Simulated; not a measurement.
Question: LiTaO₃ in space group R3c (No. 161; Li on 6a, Ta on 6a, O on 18b) is relaxed with DFT-LDA with PAW potentials. What lattice parameters of the conventional cell result?

Answer: a = 5.074 Å, c = 13.659 Å.

Question: Give the free coordinates with the occupied sites.

Answer: In one choice of origin and axes:

```csv
atom,site,symmetry,x,y,z
Li,6a,3.,0.0000,0.0000,0.2837
Ta,6a,3.,0.0000,0.0000,0.4994
O,18b,1,0.0438,0.3450,0.0693
```

Question: Is it a metal or does it have a gap at this level?

Answer: A gap of 3.82 eV, indirect.

Measured, for comparison: gap (eV) 3.93 [experimental column, as cited; temperature not stated; as given in arXiv:1204.4024] against 3.82 (no spin–orbit coupling). The calculation is for a static lattice.

Symmetry was held in the LDA relaxation. No spin polarisation was allowed. Scalar-relativistic: spin–orbit coupling is off unless named, which matters more the heavier the elements.

Potentials: the later of the program's two PAW sets.
